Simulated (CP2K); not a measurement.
**PBE/TZV2P-MOLOPT-PBE-GTH (core potential) run of C2H4F2 (1,1-difluoroethane)**

What is the energy change on altering one bond length of C2H4F2 (1,1-difluoroethane) at PBE/TZV2P-MOLOPT-PBE-GTH (core potential)? 

The calculation is run with CP2K 2026.2.

**Measured values to compare with.**

From NIST CCCBDB, for the gas: dipole moment 2.27 D.

The results are compared with them further down.

## Step 1: The molecule

C2H4F2 has 8 atoms, charge 0, and is taken as a singlet. As SMILES, `CC(F)F`. Geometry: relaxed at PBE0-D4/def2-TZVP.

Bond lengths: C1–C2 1.497 Å, C2–F3 1.361 Å, C2–F4 1.361 Å, C1–H5 1.091 Å, C1–H6 1.091 Å, C1–H7 1.090 Å, C2–H8 1.095 Å. Some angles: C1–C2–F3 110.3°, C1–C2–F4 110.3°, F3–C2–F4 107.0°, C1–C2–H8 114.0°, F3–C2–H8 107.5°, F4–C2–H8 107.5°, C2–C1–H5 109.4°, C2–C1–H6 109.9°, C2–C1–H7 109.9°, H5–C1–H6 109.3°.

## Step 2: A single-point energy at PBE/TZV2P-MOLOPT-PBE-GTH (core potential)

Contents of mol.inp:

```
&GLOBAL
  PROJECT mol
  RUN_TYPE ENERGY
  PRINT_LEVEL MEDIUM
&END GLOBAL

&FORCE_EVAL
  METHOD QUICKSTEP
  &DFT
    BASIS_SET_FILE_NAME BASIS_MOLOPT_UZH
    POTENTIAL_FILE_NAME POTENTIAL_UZH
    &QS
      METHOD GPW
      EPS_DEFAULT 1.0E-10
    &END QS
    &MGRID
      CUTOFF 400
      REL_CUTOFF 50
      NGRIDS 4
    &END MGRID
    &POISSON
      PERIODIC NONE
      POISSON_SOLVER MULTIPOLE
    &END POISSON
    &SCF
      SCF_GUESS ATOMIC
      EPS_SCF 1.0E-06
      MAX_SCF 50
      &OT
        MINIMIZER DIIS
        PRECONDITIONER FULL_SINGLE_INVERSE
      &END OT
      &OUTER_SCF
        EPS_SCF 1.0E-06
        MAX_SCF 5
      &END OUTER_SCF
    &END SCF
    &XC
      &XC_FUNCTIONAL PBE
      &END XC_FUNCTIONAL
    &END XC
    &PRINT
      &MOMENTS
        PERIODIC F
        REFERENCE COM
        MAX_MOMENT 1
      &END MOMENTS
      &MO_CUBES
        NLUMO 1
        NHOMO -1
        WRITE_CUBE F
      &END MO_CUBES
      &HIRSHFELD OFF
      &END HIRSHFELD
    &END PRINT
  &END DFT
  &SUBSYS
    &CELL
      ABC 9 9.4 9.3
      PERIODIC NONE
    &END CELL
    &COORD
      C      0.003300     0.777600     0.023300
      C     -0.052000    -0.718200    -0.008200
      F      0.925500    -1.243400     0.779100
      F      0.168200    -1.172100    -1.271900
      H      0.981400     1.111900    -0.325400
      H     -0.157200     1.132800     1.041800
      H     -0.771000     1.190600    -0.624000
      H     -1.006100    -1.136400     0.329500
    &END COORD
    &TOPOLOGY
      &CENTER_COORDINATES
      &END CENTER_COORDINATES
    &END TOPOLOGY
    &KIND C
      BASIS_SET TZV2P-MOLOPT-PBE-GTH-q4
      POTENTIAL GTH-PBE-q4
    &END KIND
    &KIND F
      BASIS_SET TZV2P-MOLOPT-PBE-GTH-q7
      POTENTIAL GTH-PBE-q7
    &END KIND
    &KIND H
      BASIS_SET TZV2P-MOLOPT-PBE-GTH-q1
      POTENTIAL GTH-PBE-q1
    &END KIND
  &END SUBSYS
&END FORCE_EVAL
```

Started as:

```sh
$ OMP_NUM_THREADS=1 cp2k.psmp mol.inp > mol.out
```

Log:

```text
CP2K| version string:                                       CP2K version 2026.2
[...]
 GLOBAL| Method name                                                        CP2K
[...]
 GLOBAL| Run type                                                         ENERGY
[...]
 DFT| Spin restricted Kohn-Sham (RKS) calculation                            RKS
 DFT| Multiplicity                                                             1
[...]
 DFT| Charge                                                                   0
[...]
 FUNCTIONAL| PBE:
 QS| Method:                                                                 GPW
[...]
 QS| Density cutoff [a.u.]:                                                200.0
[...]
 QS| Relative density cutoff [a.u.]:                                        25.0
[...]
                             - Atoms:                                          8
[...]
                             - Spherical basis functions:                    172
[...]
 Number of electrons:                                                         26
[...]
     1 OT DIIS     0.80E-01    1.9     0.08539465       -59.8247105459 -5.98E+01
[...]
    33 OT DIIS     0.80E-01    1.7     0.00000087       -62.2523819217 -1.85E-10
  *** SCF run converged in    33 steps ***
[...]
  Overlap energy of the core charge distribution:               0.00000125142131
  Self energy of the core charge distribution:               -160.99520421504988
  Core Hamiltonian energy:                                     46.69762762786917
  Hartree energy:                                              66.31989225177566
  Exchange-correlation energy:                                -14.27469883767434
  Total energy:                                               -62.25238192165808
[...]
                     Mulliken Population Analysis
 #  Atom  Element  Kind  Atomic population                           Net charge
       1     C        1          3.887954                              0.112046
       2     C        1          3.353757                              0.646243
       3     F        2          7.305385                             -0.305385
       4     F        2          7.305196                             -0.305196
       5     H        3          1.032027                             -0.032027
       6     H        3          1.043706                             -0.043706
       7     H        3          1.043431                             -0.043431
       8     H        3          1.028544                             -0.028544
 # Total charge                             26.000000                  0.000000
[...]
  Dipole moment [Debye]
    X= -0.1357405E+01 Y=  0.1578337E+01 Z=  0.5563217E+00  Total=      2.1548059
[...]
 HOMO - LUMO gap [eV] :    9.326026
 ENERGY| Total FORCE_EVAL ( QS ) energy [hartree]            -62.252381921658085
[...]
```

Run time: 61 s. Hardware: 1 thread of AMD EPYC 7R43 (Zen 3), shared host; peak memory 0.76 GiB.

## Step 3: The distorted shape at the same level

Contents of gas.inp:

```
&GLOBAL
  PROJECT_NAME gas
  RUN_TYPE ENERGY
  PRINT_LEVEL MEDIUM
&END GLOBAL

&FORCE_EVAL
  METHOD Quickstep
  &DFT
    BASIS_SET_FILE_NAME BASIS_MOLOPT_UZH
    POTENTIAL_FILE_NAME POTENTIAL_UZH
    CHARGE 0
    MULTIPLICITY 1
    &QS
      METHOD GPW
      EPS_DEFAULT 1.0E-10
    &END QS
    &MGRID
      CUTOFF 400
      REL_CUTOFF 50
      NGRIDS 4
    &END MGRID
    &POISSON
      PERIODIC NONE
      POISSON_SOLVER MULTIPOLE
    &END POISSON
    &SCF
      SCF_GUESS ATOMIC
      EPS_SCF 1.0E-06
      MAX_SCF 80
      ADDED_MOS 5
      &DIAGONALIZATION
        ALGORITHM STANDARD
      &END DIAGONALIZATION
      &MIXING
        METHOD DIRECT_P_MIXING
        ALPHA 0.4
      &END MIXING
    &END SCF
    &XC
      &XC_FUNCTIONAL PBE
      &END XC_FUNCTIONAL
    &END XC
    &PRINT
      &MOMENTS
        PERIODIC F
        REFERENCE COM
        MAX_MOMENT 1
      &END MOMENTS
      &MO ON
        ENERGIES T
        OCCUPATION_NUMBERS T
        NDIGITS 6
        &EACH
          QS_SCF 0
        &END EACH
        ADD_LAST NUMERIC
      &END MO
      &HIRSHFELD OFF
      &END HIRSHFELD
    &END PRINT
  &END DFT
  &SUBSYS
    &CELL
      ABC [angstrom] 9.5 9.5 9.3
      PERIODIC NONE
    &END CELL
    &COORD
      SCALED T
      C    0.52675311   0.59000432   0.51487634
      C    0.52093205   0.43255168   0.51148925
      F    0.62382679   0.37726747   0.59614516
      F    0.54411100   0.38477274   0.37560753
      H    0.62971100   0.62519379   0.47738172
      H    0.50985837   0.62739379   0.62439247
      H    0.44524784   0.63347800   0.44527419
      H    0.37028900   0.36652200   0.56595548
    &END COORD
    &KIND C
      BASIS_SET TZV2P-MOLOPT-PBE-GTH-q4
      POTENTIAL GTH-PBE-q4
    &END KIND
    &KIND F
      BASIS_SET TZV2P-MOLOPT-PBE-GTH-q7
      POTENTIAL GTH-PBE-q7
    &END KIND
    &KIND H
      BASIS_SET TZV2P-MOLOPT-PBE-GTH-q1
      POTENTIAL GTH-PBE-q1
    &END KIND
  &END SUBSYS
&END FORCE_EVAL
```

Started as:

```sh
$ OMP_NUM_THREADS=1 cp2k.psmp gas.inp > gas.out
```

Log, shortened:

```text
CP2K| version string:                                       CP2K version 2026.2
[...]
 GLOBAL| Method name                                                        CP2K
[...]
 GLOBAL| Run type                                                         ENERGY
[...]
 DFT| Spin restricted Kohn-Sham (RKS) calculation                            RKS
 DFT| Multiplicity                                                             1
[...]
 DFT| Charge                                                                   0
[...]
 FUNCTIONAL| PBE:
 QS| Method:                                                                 GPW
[...]
 QS| Density cutoff [a.u.]:                                                200.0
[...]
 QS| Relative density cutoff [a.u.]:                                        25.0
[...]
                             - Atoms:                                          8
[...]
                             - Spherical basis functions:                    172
[...]
 Number of electrons:                                                         26
[...]
     1 P_Mix/Diag. 0.40E+00    1.6     0.80463145       -61.9580203478 -6.20E+01
[...]
    15 DIIS/Diag.  0.13E-06    1.7     0.00000009       -62.1871333021  6.39E-14
  *** SCF run converged in    15 steps ***
[...]
  Overlap energy of the core charge distribution:               0.00000097115046
  Self energy of the core charge distribution:               -160.99520421504988
  Core Hamiltonian energy:                                     46.31968205206317
  Hartree energy:                                              66.61988632501951
  Exchange-correlation energy:                                -14.13149843528628
  Total energy:                                               -62.18713330210302
[...]
                     Mulliken Population Analysis
 #  Atom  Element  Kind  Atomic population                           Net charge
       1     C        1          3.926360                              0.073640
       2     C        1          3.373609                              0.626391
       3     F        2          7.287548                             -0.287548
       4     F        2          7.287364                             -0.287364
[...]
  Dipole moment [Debye]
    X= -0.6454417E+00 Y=  0.1842335E+01 Z=  0.3039055E+00  Total=      1.9756392
 ENERGY| Total FORCE_EVAL ( QS ) energy [hartree]            -62.187133302103021
[...]
```

Run time: 29 s. Hardware: 1 thread of AMD EPYC 7R43 (Zen 3), shared host; peak memory 0.77 GiB.

## Step 4: Summary of results

At PBE/TZV2P-MOLOPT-PBE-GTH (core potential):

| quantity | value |
| --- | --- |
| first shape: total energy | -62.25238 Eh |
| first shape: dipole moment | 2.15 D |
| first shape: HOMO energy | -7.90 eV |
| first shape: LUMO energy | 1.43 eV |
| first shape: HOMO–LUMO gap | 9.33 eV |
| distorted shape: total energy | -62.18713 Eh |
| distorted shape: dipole moment | 1.98 D |
| distorted shape: HOMO energy | -7.26 eV |
| distorted shape: LUMO energy | -1.42 eV |
| distorted shape: HOMO–LUMO gap | 5.84 eV |
| energy change with the C2–H8 bond stretched from 1.095 to 1.643 Å | 1.776 eV |

In words: With the C2–H8 bond stretched from 1.095 to 1.643 Å the energy rises by 1.78 eV (171 kJ/mol). The first shape isn't relaxed at this level, so the change isn't measured from a minimum. The measured dipole moment is 2.27 D (NIST CCCBDB); the computed value is 0.12 D (5 %) too low.
